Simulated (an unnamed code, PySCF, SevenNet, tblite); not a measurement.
## How well does each level of theory give the cohesive energy of zinc-blende GaP?

Reference value: 3.61 eV/atom (measured, static lattice: zero-point vibration energy added, our sources range from 3.61 to 3.69; as tabulated in Mejia-Rodriguez and Trickey (2018), arXiv:1807.09216).

**Question.** What do GFN2-xTB, SevenNet-0, LDA, PBE, PBE-D3(BJ), r²SCAN-D4, r²SCAN+rVV10, HSE06, r²SCAN0, r²SCANh, Hartree–Fock, MP2 give, and how far is each from the reference?

**Answer.** 
| level (code) | value (eV/atom) | cell (Å³/atom) | error (eV/atom) |
|---|---|---|---|
| GFN2-xTB (tblite) | 4.45 | 22.99 | +0.84 |
| SevenNet-0 | 3.38 | 20.88 | -0.23 |
| LDA (unnamed code) | 4.34 | 19.59 | +0.73 |
| PBE (PySCF) | 3.39 ± 0.06 | 21.02 | -0.22 |
| PBE-D3(BJ) (unnamed code) | 3.80 | 20.19 | +0.19 |
| r²SCAN-D4 (unnamed code) | 3.79 | 20.01 | +0.18 |
| r²SCAN+rVV10 (unnamed code) | 3.80 | 20.08 | +0.19 |
| HSE06 (unnamed code) | 3.51 | 20.40 | -0.10 |
| r²SCAN0 (unnamed code) | 3.57 | 20.05 | -0.04 |
| r²SCANh (unnamed code) | 3.61 | 20.17 | 0.00 |
| Hartree–Fock (PySCF) | 2.10 ± 0.1 | 21.30 | -1.51 |
| MP2 (PySCF) | 3.95 ± 0.2 | 20.71 | +0.34 |

Leaving aside GFN2-xTB (doubt noted below), SevenNet-0 (doubt noted below): Once the reference is moved by up to 0.08 eV/atom (a margin picked here for doubts on the reference and the settings) and values within 0.03 eV/atom count as equal, the nearest can be r²SCANh (0.00 eV/atom), r²SCAN0 (-0.04 eV/atom), HSE06 (-0.10 eV/atom), r²SCAN-D4 (+0.18 eV/atom), PBE-D3(BJ) (+0.19 eV/atom) or r²SCAN+rVV10 (+0.19 eV/atom). Among them Hartree–Fock (-1.51 eV/atom) misses by most. Within 0.5 eV/atom: PBE, PBE-D3(BJ), r²SCAN-D4, r²SCAN+rVV10, HSE06, r²SCAN0, r²SCANh, MP2.

Free atoms are spin-polarised, in the lowest state found; at levels without +SOC their spin–orbit coupling is left out.  A ± on a computed value is a rough bar: the spread of its extrapolation, a floor set from checks against published values, or a statistical error. GFN2-xTB: the free atoms are run in the same model without spin. GFN2-xTB: the method was fitted mainly to molecules. GFN2-xTB: the run uses a supercell at the zone centre in place of a k mesh. SevenNet-0: free atoms can lie outside what these potentials were trained on. Each level is taken at its own relaxed cell. Cutoffs and k meshes differ between the levels. The unnamed code's density-functional and Hartree–Fock values are scalar-relativistic unless marked +SOC, with PAW data made under PBE.

Machine-learned potentials (SevenNet-0) are trained on DFT data: a solid inside that data is no test of them.

Differences are worked out from the printed values.

The unnamed code is an electronic-structure program.
